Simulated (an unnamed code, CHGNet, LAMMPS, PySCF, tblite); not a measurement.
**Zinc-blende GaAs, lattice parameter a**

Reference value: 5.64 Å (measured, static lattice: zero-point anharmonic expansion removed; as tabulated in Mejia-Rodriguez and Trickey (2018), arXiv:1807.09216).

```tsv
level (code)	value (Å)
BOP GaAs.bop.table (LAMMPS)	5.664
GFN1-xTB (tblite)	5.794
CHGNet-r²SCAN	5.667
LDA (unnamed code)	5.603
PBE (unnamed code)	___
PBE-D3(BJ) (unnamed code)	___
r²SCAN (unnamed code)	5.667
B3LYP (VWN-RPA form) (unnamed code)	___
r²SCAN0 (unnamed code)	5.638
Hartree–Fock (unnamed code)	5.755
MP2 (PySCF)	___
CCSD (PySCF)	5.716 ± 0.02
```

Q: Complete the blanks.

A: 
- PBE (unnamed code), value (Å): 5.745
- PBE-D3(BJ) (unnamed code), value (Å): 5.676
- B3LYP (VWN-RPA form) (unnamed code), value (Å): 5.765
- MP2 (PySCF), value (Å): 5.698 ± 0.02

Errors against the reference: BOP GaAs.bop.table +0.43 %, GFN1-xTB +2.73 %, CHGNet-r²SCAN +0.48 %, LDA -0.66 %, PBE +1.86 %, PBE-D3(BJ) +0.64 %, r²SCAN +0.48 %, B3LYP (VWN-RPA form) +2.22 %, r²SCAN0 -0.04 %, Hartree–Fock +2.04 %, MP2 +1.03 %, CCSD +1.35 %.

Closest of the ranked levels: r²SCAN0 (-0.04 %). Farthest off among them: GFN1-xTB (+2.73 %). Of the ranked levels only r²SCAN0 lands within 0.3 %.

A ± on a computed value is a rough bar: the spread of its extrapolation, a floor set from checks against published values, or a statistical error. GFN1-xTB: the method was fitted mainly to molecules. GFN1-xTB: the run uses a supercell at the zone centre in place of a k mesh, with Fermi filling at 1000 K, and wrongly finds no band gap, though GaAs is a semiconductor; its lattice parameter belongs to that gapless state. Cutoffs and k meshes differ between the levels. The unnamed code's density-functional and Hartree–Fock values are scalar-relativistic unless marked +SOC, with PAW data made under PBE.

Empirical potentials (BOP GaAs.bop.table) are fitted to chosen data: where that held the value shown, agreement is built in, and what lay outside the fit can be far off. Machine-learned potentials (CHGNet-r²SCAN) are trained on DFT data: a solid inside that data is no test of them.

Differences are worked out from the printed values.
